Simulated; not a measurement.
# BeMgH2+ (doublet): wave-function methods side by side, 6-31G

How much of the correlation energy of BeMgH2+ (doublet) does each wave-function method recover here?

Program: an electronic-structure code, Gaussian basis. Level of theory: 6-31G, core rule «outside noble gas», up to 6 orbitals frozen. These are calculated values, not measurements.

The runs, in order: UHF; CCSD(T) on ROHF; CCSD(T) on UHF; BCCD(T) on ROHF; CISD as a restricted active space (open shells left free, so some higher excitations enter); CCSDT(Q) on ROHF; CCSDT(Q) on UHF; CISDTQ; CCSDTQ on ROHF; CCSDTQ on UHF; CASSCF and MRCISD+Q, 5 electrons in 10 orbitals; CASSCF and NEVPT4(SD), 5 electrons in 10 orbitals; CASSCF and NEVPT2, 5 electrons in 10 orbitals; Full CI.

23 further runs of the same task are left out: 3 for a known fault of the program, 9 that didn't finish, 11 set aside as unsound or not needed. Runs told in other sessions of the task aren't counted.

## 1. What is computed

The geometry is a PBE0/def2-TZVP stationary point (not a proven minimum) of the parent state, kept for this charge and spin.

4 atoms, charge 1, spin multiplicity 2.

Atoms are counted from 1 here; the program's logs count them from 0.

Bond lengths: Be1–H3 1.420 Å, Mg2–H3 2.008 Å, Mg2–H4 1.710 Å. Angles: H3–Mg2–H4 132.1°, Be1–H3–Mg2 95.7°.

In the tables R marks a restricted open-shell determinant and U an unrestricted one; 'valence' is the active space of 5 electrons in 10 orbitals; energies count from the table's Hartree-Fock row.

## 2. UHF

in.yaml reads:

```yaml
crystal:
  periodic: [false, false, false]
  atoms:
    - {symbol: Be, position_ang: [0.000000, -0.064014, 1.914191]}
    - {symbol: Mg, position_ang: [0.000000, -0.036767, -0.656886]}
    - {symbol: H, position_ang: [0.000000, 1.049072, 1.031751]}
    - {symbol: H, position_ang: [0.000000, 0.409865, -2.307047]}
basis:
  gaussian: {orbitals: 6-31G}
total_charge: 1
magnetization: {spin_polarized: true, initial_magnetization: 1}
hamiltonian: {xc: hf}
output: {orbitals: {seedname: orbitals}}
```

Command:

```sh
$ dft run in.yaml --threads 1 --pin off --events-out ev --progress --plain --max-ram 2393MiB
```

What it wrote:

```text
Functional definition: HF
  name "HF"
  cite "Fock, Z. Phys. 61, 126 (1930) doi:10.1007/BF01340294"
  parent pbe
  exchange = exact_x
  correlation = 0
321 factors; integrals over basis functions are off by at most 2.2e-4 eV
mean field evaluation 1: about -5850.7170 eV, gradient 6.4e0 eV
mean field evaluation 2: about -5850.7397 eV, gradient 6.4e0 eV
mean field evaluation 4: about -5851.6703 eV, gradient 9.2e-1 eV
mean field evaluation 8: about -5851.7066 eV, gradient 7.2e-3 eV
mean field evaluation 16: about -5851.5803 eV, gradient 1.0e0 eV
mean field evaluation 32: about -5851.6923 eV, gradient 3.3e-1 eV
mean field -5851.70655007 eV, -215.0462492858 hartree, gradient 2.2e-5 eV, S^2 0.753067; 0 other end points of the search recorded, 0 dependent functions left out
reference -5851.70655007 eV, -215.0462492858 hartree; 9, 8 occupied and 17, 18 virtual orbitals, 321 factors
Total energy: -5851.70655007 eV, -215.0462492858 hartree
```

Wall time 0.18 s (1 thread of Arm Neoverse V2, shared host).

From the report: ⟨S²⟩ of the determinant 0.753 (pure doublet: 0.75).

## 3. CCSD(T) on ROHF

in.yaml, as its differences from that of step 2:

```diff
@@ -10,4 +10,3 @@
 total_charge: 1
-magnetization: {spin_polarized: true, initial_magnetization: 1}
-hamiltonian: {xc: hf}
-output: {orbitals: {seedname: orbitals}}
+magnetization: {spin_polarized: false, initial_magnetization: 1}
+correlation: {method: ccsd_t, electrons: outside_noble_gas}
```

The command is unchanged.

What it wrote (excerpt; [...] marks lines left out):

```text
Functional definition: HF
  name "HF"
  cite "Fock, Z. Phys. 61, 126 (1930) doi:10.1007/BF01340294"
  parent pbe
[...]
321 factors; integrals over basis functions are off by at most 2.2e-4 eV
[...]
mean field -5851.69136844 eV, -215.0456913714 hartree, gradient 1.7e-6 eV, S^2 0.750000; 2 other end points of the search recorded, 0 dependent functions left out
determinant -5851.69136844 eV, -215.0456913714 hartree, with singles and doubles -5853.04712188 eV, -215.0955143911 hartree
determinant -5849.84294379 eV, -214.9777630182 hartree, with singles and doubles -5851.37149001 eV, -215.0339360558 hartree
determinant -5849.09866358 eV, -214.9504112252 hartree, with singles and doubles -5850.67547318 eV, -215.0083579091 hartree
6 core orbitals not correlated: weight in the atoms' cores, before any rotation towards them, 1.000 or more for the frozen orbitals, at most 0.000 for the correlated occupied ones
reference -5851.69136844 eV, -215.0456913714 hartree; 3, 2 occupied and 17, 18 virtual orbitals, 321 factors
second order -0.89570231 eV of doubles, -0.00665867 eV of singles
cycle   1  -1.35268791 eV  change   -2.3e-2 eV  update   1.8e-2
[...]
cycle  12  -1.36509767 eV  change   -1.8e-6 eV  update   5.3e-6
perturbative correction -0.01648646 eV, -0.0006058661 hartree
Total energy: -5853.07295257 eV, -215.0964636517 hartree
```

Run time: 0.42 s. Hardware: 1 thread of Arm Neoverse V2, shared host.

From the report: correlation -1.3816 eV; T1 0.030; largest double amplitude 0.05.

## 4. CCSD(T) on UHF

in.yaml, as its differences from that of step 3:

```diff
@@ -10,3 +10,3 @@
 total_charge: 1
-magnetization: {spin_polarized: false, initial_magnetization: 1}
+magnetization: {spin_polarized: true, initial_magnetization: 1}
 correlation: {method: ccsd_t, electrons: outside_noble_gas}
```

The command is unchanged.

What it wrote (excerpt; [...] marks lines left out):

```text
Functional definition: HF
  name "HF"
  cite "Fock, Z. Phys. 61, 126 (1930) doi:10.1007/BF01340294"
  parent pbe
[...]
321 factors; integrals over basis functions are off by at most 2.2e-4 eV
[...]
mean field -5851.70655007 eV, -215.0462492858 hartree, gradient 2.2e-6 eV, S^2 0.753068; 6 other end points of the search recorded, 0 dependent functions left out
determinant -5851.70655007 eV, -215.0462492858 hartree, with singles and doubles -5853.05242664 eV, -215.0957093375 hartree
determinant -5849.93627133 eV, -214.9811927420 hartree, with singles and doubles -5851.36559299 eV, -215.0337193442 hartree
determinant -5849.20639208 eV, -214.9543701744 hartree, with singles and doubles -5850.67312355 eV, -215.0082715617 hartree
determinant -5848.97784727 eV, -214.9459713076 hartree, with singles and doubles -5849.78911856 eV, -214.9757849778 hartree
determinant -5848.93200097 eV, -214.9442864873 hartree, with singles and doubles -5849.78288548 eV, -214.9755559163 hartree
6 core orbitals not correlated: weight in the atoms' cores, before any rotation towards them, 1.000 or more for the frozen orbitals, at most 0.000 for the correlated occupied ones
reference -5851.70655007 eV, -215.0462492858 hartree; 3, 2 occupied and 17, 18 virtual orbitals, 321 factors
second order -0.89447737 eV of doubles, -0.00000000 eV of singles
cycle   1  -1.34189068 eV  change   -2.8e-2 eV  update   1.6e-2
[...]
cycle  11  -1.35119875 eV  change    1.3e-6 eV  update   6.2e-6
perturbative correction -0.01562277 eV, -0.0005741262 hartree
Total energy: -5853.07337158 eV, -215.0964790500 hartree
```

It took 0.57 s on 1 thread of Arm Neoverse V2, shared host.

From the report: ⟨S²⟩ of the determinant 0.753 (pure doublet: 0.75); correlation -1.3668 eV; T1 0.027; largest double amplitude 0.05.

## 5. BCCD(T) on ROHF

in.yaml, as its differences from that of step 4:

```diff
@@ -10,3 +10,3 @@
 total_charge: 1
-magnetization: {spin_polarized: true, initial_magnetization: 1}
-correlation: {method: ccsd_t, electrons: outside_noble_gas}
+magnetization: {spin_polarized: false, initial_magnetization: 1}
+correlation: {method: bccd_t, electrons: outside_noble_gas}
```

The command is unchanged.

What it wrote (excerpt; [...] marks lines left out):

```text
Functional definition: HF
  name "HF"
  cite "Fock, Z. Phys. 61, 126 (1930) doi:10.1007/BF01340294"
  parent pbe
[...]
321 factors; integrals over basis functions are off by at most 2.2e-4 eV
[...]
mean field -5851.69136844 eV, -215.0456913714 hartree, gradient 1.7e-6 eV, S^2 0.750000; 2 other end points of the search recorded, 0 dependent functions left out
determinant -5851.69136844 eV, -215.0456913714 hartree, with singles and doubles -5853.04712188 eV, -215.0955143911 hartree
determinant -5849.84294379 eV, -214.9777630182 hartree, with singles and doubles -5851.37149001 eV, -215.0339360558 hartree
determinant -5849.09866358 eV, -214.9504112252 hartree, with singles and doubles -5850.67547318 eV, -215.0083579091 hartree
6 core orbitals not correlated: weight in the atoms' cores, before any rotation towards them, 1.000 or more for the frozen orbitals, at most 0.000 for the correlated occupied ones
reference -5851.69136844 eV, -215.0456913714 hartree; 3, 2 occupied and 17, 18 virtual orbitals, 321 factors
second order -0.89570231 eV of doubles, -0.00665867 eV of singles
cycle   1  -1.35714809 eV  change   -2.7e-2 eV  update   1.8e-2
[...]
cycle  13  -1.36567525 eV  change   -1.1e-6 eV  update   3.5e-6
perturbative correction -0.01628293 eV, -0.0005983865 hartree
Total energy: -5853.07332662 eV, -215.0964773978 hartree
```

Run time: 0.48 s. Hardware: 1 thread of Arm Neoverse V2, shared host.

From the report: correlation -1.3820 eV; largest double amplitude 0.05.

## 6. CISD as a restricted active space (open shells left free, so some higher excitations enter)

in.yaml, as its differences from that of step 5:

```diff
@@ -11,2 +11,2 @@
 magnetization: {spin_polarized: false, initial_magnetization: 1}
-correlation: {method: bccd_t, electrons: outside_noble_gas}
+correlation: {active_space: {ras: {orbitals: [2, 1, 17], electrons: 5, max_holes: 2, max_particles: 2}, fixed_orbitals: true}}
```

Launched as before.

What it wrote:

```text
Functional definition: HF
  name "HF"
  cite "Fock, Z. Phys. 61, 126 (1930) doi:10.1007/BF01340294"
  parent pbe
  exchange = exact_x
  correlation = 0
321 factors; integrals over basis functions are off by at most 2.2e-4 eV
mean field evaluation 1: about -5850.6963 eV, gradient 7.3e0 eV
mean field evaluation 2: about -5850.7192 eV, gradient 7.4e0 eV
mean field evaluation 4: about -5851.6823 eV, gradient 6.5e-1 eV
mean field evaluation 8: about -5851.6914 eV, gradient 3.8e-4 eV
mean field -5851.69136844 eV, -215.0456913714 hartree, gradient 1.7e-6 eV, S^2 0.750000; 0 other end points of the search recorded, 0 dependent functions left out
reference -5851.69136844 eV, -215.0456913714 hartree; 9, 8 occupied and 17, 18 virtual orbitals, 321 factors
state -5853.02120193 eV, -215.0945618508 hartree
Total energy: -5853.02120193 eV, -215.0945618508 hartree
```

Wall time 0.33 s (1 thread of Arm Neoverse V2, shared host).

From the report: 2,126 determinants.

## 7. CCSDT(Q) on ROHF

in.yaml, as its differences from that of step 6:

```diff
@@ -11,2 +11,2 @@
 magnetization: {spin_polarized: false, initial_magnetization: 1}
-correlation: {active_space: {ras: {orbitals: [2, 1, 17], electrons: 5, max_holes: 2, max_particles: 2}, fixed_orbitals: true}}
+correlation: {method: ccsdt_q, electrons: outside_noble_gas}
```

Same command.

What it wrote:

```text
Functional definition: HF
  name "HF"
  cite "Fock, Z. Phys. 61, 126 (1930) doi:10.1007/BF01340294"
  parent pbe
  exchange = exact_x
  correlation = 0
557 factors; integrals over basis functions are off by at most 1.9e-7 eV
mean field evaluation 1: about -5850.6962 eV, gradient 7.3e0 eV
mean field evaluation 2: about -5850.7193 eV, gradient 7.4e0 eV
mean field evaluation 4: about -5851.6824 eV, gradient 6.5e-1 eV
mean field evaluation 8: about -5851.6915 eV, gradient 3.8e-4 eV
mean field evaluation 16: about -5851.6915 eV, gradient 1.7e-6 eV
mean field evaluation 32: about -5849.0988 eV, gradient 2.2e-4 eV
mean field evaluation 64: about -5849.0988 eV, gradient 3.0e-4 eV
mean field -5851.69149021 eV, -215.0456958464 hartree, gradient 1.7e-6 eV, S^2 0.750000; 2 other end points of the search recorded, 0 dependent functions left out
determinant -5851.69149021 eV, -215.0456958464 hartree, with singles and doubles -5853.04725759 eV, -215.0955193786 hartree
determinant -5849.84306645 eV, -214.9777675260 hartree, with singles and doubles -5851.37162675 eV, -215.0339410810 hartree
determinant -5849.09878056 eV, -214.9504155239 hartree, with singles and doubles -5850.67560293 eV, -215.0083626773 hartree
6 core orbitals not correlated: weight in the atoms' cores, before any rotation towards them, 1.000 or more for the frozen orbitals, at most 0.000 for the correlated occupied ones
reference -5851.69149021 eV, -215.0456958464 hartree; 3, 2 occupied and 17, 18 virtual orbitals, 557 factors
second order -0.89571798 eV of doubles, -0.00665885 eV of singles
cycle   1  -1.16646442 eV  change   -2.6e-1 eV  update   5.7e-2
cycle   2  -1.36047561 eV  change   -1.9e-1 eV  update   3.2e-2
cycle   3  -1.38302757 eV  change   -2.3e-2 eV  update   1.3e-2
cycle   4  -1.38739376 eV  change   -4.4e-3 eV  update   7.0e-3
cycle   5  -1.38914904 eV  change   -1.8e-3 eV  update   3.9e-3
cycle   6  -1.39019963 eV  change   -1.1e-3 eV  update   2.3e-3
cycle   7  -1.39077833 eV  change   -5.8e-4 eV  update   1.4e-3
cycle   8  -1.39119176 eV  change   -4.1e-4 eV  update   7.5e-4
cycle   9  -1.39126144 eV  change   -7.0e-5 eV  update   3.9e-4
cycle  10  -1.39109458 eV  change    1.7e-4 eV  update   1.6e-4
cycle  11  -1.39108341 eV  change    1.1e-5 eV  update   7.3e-5
cycle  12  -1.39107849 eV  change    4.9e-6 eV  update   3.9e-5
cycle  13  -1.39109952 eV  change   -2.1e-5 eV  update   2.1e-5
cycle  14  -1.39110570 eV  change   -6.2e-6 eV  update   1.1e-5
cycle  15  -1.39110343 eV  change    2.3e-6 eV  update   6.0e-6
cycle  16  -1.39110122 eV  change    2.2e-6 eV  update   3.4e-6
cycle  17  -1.39109970 eV  change    1.5e-6 eV  update   2.1e-6
cycle  18  -1.39109939 eV  change    3.1e-7 eV  update   1.3e-6
cycle  19  -1.39109987 eV  change   -4.8e-7 eV  update   8.3e-7
cycle  20  -1.39110055 eV  change   -6.8e-7 eV  update   5.1e-7
cycle  21  -1.39110067 eV  change   -1.2e-7 eV  update   2.8e-7
perturbative correction -0.00022482 eV, -0.0000082621 hartree
Total energy: -5853.08281571 eV, -215.0968261154 hartree
```

Run time: 1.4 s. Hardware: 1 thread of Arm Neoverse V2, shared host.

From the report: correlation -1.3913 eV; T1 0.032; largest double amplitude 0.05.

## 8. CCSDT(Q) on UHF

in.yaml, as its differences from that of step 7:

```diff
@@ -10,3 +10,3 @@
 total_charge: 1
-magnetization: {spin_polarized: false, initial_magnetization: 1}
+magnetization: {spin_polarized: true, initial_magnetization: 1}
 correlation: {method: ccsdt_q, electrons: outside_noble_gas}
```

Launched as before.

What it wrote (excerpt; [...] marks lines left out):

```text
Functional definition: HF
  name "HF"
  cite "Fock, Z. Phys. 61, 126 (1930) doi:10.1007/BF01340294"
  parent pbe
[...]
557 factors; integrals over basis functions are off by at most 1.9e-7 eV
[...]
mean field -5851.70667231 eV, -215.0462537781 hartree, gradient 2.2e-6 eV, S^2 0.753068; 6 other end points of the search recorded, 0 dependent functions left out
determinant -5851.70667231 eV, -215.0462537781 hartree, with singles and doubles -5853.05256295 eV, -215.0957143469 hartree
determinant -5849.93639391 eV, -214.9811972468 hartree, with singles and doubles -5851.36572036 eV, -215.0337240249 hartree
determinant -5849.20650840 eV, -214.9543744492 hartree, with singles and doubles -5850.67325329 eV, -215.0082763295 hartree
determinant -5848.97800076 eV, -214.9459769482 hartree, with singles and doubles -5849.78927804 eV, -214.9757908382 hartree
determinant -5848.93214684 eV, -214.9442918479 hartree, with singles and doubles -5849.78304514 eV, -214.9755617836 hartree
6 core orbitals not correlated: weight in the atoms' cores, before any rotation towards them, 1.000 or more for the frozen orbitals, at most 0.000 for the correlated occupied ones
reference -5851.70667231 eV, -215.0462537781 hartree; 3, 2 occupied and 17, 18 virtual orbitals, 557 factors
second order -0.89449286 eV of doubles, -0.00000000 eV of singles
cycle   1  -1.15666367 eV  change   -2.6e-1 eV  update   5.6e-2
[...]
cycle  21  -1.37597249 eV  change   -1.1e-7 eV  update   2.6e-7
perturbative correction -0.00024338 eV, -0.0000089441 hartree
Total energy: -5853.08288818 eV, -215.0968287787 hartree
```

It took 1.6 s on 1 thread of Arm Neoverse V2, shared host.

From the report: ⟨S²⟩ of the determinant 0.753 (pure doublet: 0.75); correlation -1.3762 eV; T1 0.028; largest double amplitude 0.05.

## 9. CISDTQ

in.yaml, as its differences from that of step 8:

```diff
@@ -10,3 +10,3 @@
 total_charge: 1
-magnetization: {spin_polarized: true, initial_magnetization: 1}
-correlation: {method: ccsdt_q, electrons: outside_noble_gas}
+magnetization: {spin_polarized: false, initial_magnetization: 1}
+correlation: {active_space: {ras: {orbitals: [2, 1, 17], electrons: 5, max_holes: 4, max_particles: 4}, fixed_orbitals: true}}
```

Same command.

What it wrote:

```text
Functional definition: HF
  name "HF"
  cite "Fock, Z. Phys. 61, 126 (1930) doi:10.1007/BF01340294"
  parent pbe
  exchange = exact_x
  correlation = 0
321 factors; integrals over basis functions are off by at most 2.2e-4 eV
mean field evaluation 1: about -5850.6963 eV, gradient 7.3e0 eV
mean field evaluation 2: about -5850.7192 eV, gradient 7.4e0 eV
mean field evaluation 4: about -5851.6823 eV, gradient 6.5e-1 eV
mean field evaluation 8: about -5851.6914 eV, gradient 3.8e-4 eV
mean field -5851.69136844 eV, -215.0456913714 hartree, gradient 1.7e-6 eV, S^2 0.750000; 0 other end points of the search recorded, 0 dependent functions left out
reference -5851.69136844 eV, -215.0456913714 hartree; 9, 8 occupied and 17, 18 virtual orbitals, 321 factors
state -5853.08205649 eV, -215.0967982146 hartree
Total energy: -5853.08205649 eV, -215.0967982146 hartree
```

It took 0.78 s on 1 thread of Arm Neoverse V2, shared host.

From the report: 66,624 determinants.

## 10. CCSDTQ on ROHF

in.yaml, as its differences from that of step 9:

```diff
@@ -11,2 +11,2 @@
 magnetization: {spin_polarized: false, initial_magnetization: 1}
-correlation: {active_space: {ras: {orbitals: [2, 1, 17], electrons: 5, max_holes: 4, max_particles: 4}, fixed_orbitals: true}}
+correlation: {method: ccsdtq, electrons: outside_noble_gas}
```

Launched as before.

What it wrote (excerpt; [...] marks lines left out):

```text
Functional definition: HF
  name "HF"
  cite "Fock, Z. Phys. 61, 126 (1930) doi:10.1007/BF01340294"
  parent pbe
[...]
557 factors; integrals over basis functions are off by at most 1.9e-7 eV
[...]
mean field -5851.69149021 eV, -215.0456958464 hartree, gradient 1.7e-6 eV, S^2 0.750000; 2 other end points of the search recorded, 0 dependent functions left out
determinant -5851.69149021 eV, -215.0456958464 hartree, with singles and doubles -5853.04725759 eV, -215.0955193786 hartree
determinant -5849.84306645 eV, -214.9777675260 hartree, with singles and doubles -5851.37162675 eV, -215.0339410810 hartree
determinant -5849.09878056 eV, -214.9504155239 hartree, with singles and doubles -5850.67560293 eV, -215.0083626773 hartree
6 core orbitals not correlated: weight in the atoms' cores, before any rotation towards them, 1.000 or more for the frozen orbitals, at most 0.000 for the correlated occupied ones
reference -5851.69149021 eV, -215.0456958464 hartree; 3, 2 occupied and 17, 18 virtual orbitals, 557 factors
second order -0.89571798 eV of doubles, -0.00665885 eV of singles
cycle   1  -1.16646442 eV  change   -2.6e-1 eV  update   5.7e-2
[...]
cycle  21  -1.39139196 eV  change   -1.5e-7 eV  update   3.5e-7
Total energy: -5853.08288217 eV, -215.0968285578 hartree
```

Run time: 7 s. Hardware: 1 thread of Arm Neoverse V2, shared host.

From the report: correlation -1.3914 eV; T1 0.032; largest double amplitude 0.05.

## 11. CCSDTQ on UHF

in.yaml, as its differences from that of step 10:

```diff
@@ -10,3 +10,3 @@
 total_charge: 1
-magnetization: {spin_polarized: false, initial_magnetization: 1}
+magnetization: {spin_polarized: true, initial_magnetization: 1}
 correlation: {method: ccsdtq, electrons: outside_noble_gas}
```

Launched as before.

What it wrote (excerpt; [...] marks lines left out):

```text
Functional definition: HF
  name "HF"
  cite "Fock, Z. Phys. 61, 126 (1930) doi:10.1007/BF01340294"
  parent pbe
[...]
557 factors; integrals over basis functions are off by at most 1.9e-7 eV
[...]
mean field -5851.70667231 eV, -215.0462537781 hartree, gradient 2.2e-6 eV, S^2 0.753068; 6 other end points of the search recorded, 0 dependent functions left out
determinant -5851.70667231 eV, -215.0462537781 hartree, with singles and doubles -5853.05256295 eV, -215.0957143469 hartree
determinant -5849.93639391 eV, -214.9811972468 hartree, with singles and doubles -5851.36572036 eV, -215.0337240249 hartree
determinant -5849.20650840 eV, -214.9543744492 hartree, with singles and doubles -5850.67325329 eV, -215.0082763295 hartree
determinant -5848.97800076 eV, -214.9459769482 hartree, with singles and doubles -5849.78927804 eV, -214.9757908382 hartree
determinant -5848.93214684 eV, -214.9442918479 hartree, with singles and doubles -5849.78304514 eV, -214.9755617836 hartree
6 core orbitals not correlated: weight in the atoms' cores, before any rotation towards them, 1.000 or more for the frozen orbitals, at most 0.000 for the correlated occupied ones
reference -5851.70667231 eV, -215.0462537781 hartree; 3, 2 occupied and 17, 18 virtual orbitals, 557 factors
second order -0.89449286 eV of doubles, -0.00000000 eV of singles
cycle   1  -1.15666367 eV  change   -2.6e-1 eV  update   5.6e-2
[...]
cycle  21  -1.37626622 eV  change   -1.5e-7 eV  update   3.6e-7
Total energy: -5853.08293852 eV, -215.0968306286 hartree
```

It took 7 s on 1 thread of Arm Neoverse V2, shared host.

From the report: ⟨S²⟩ of the determinant 0.753 (pure doublet: 0.75); correlation -1.3763 eV; T1 0.028; largest double amplitude 0.05.

(Part 1 of 2 ends here.)
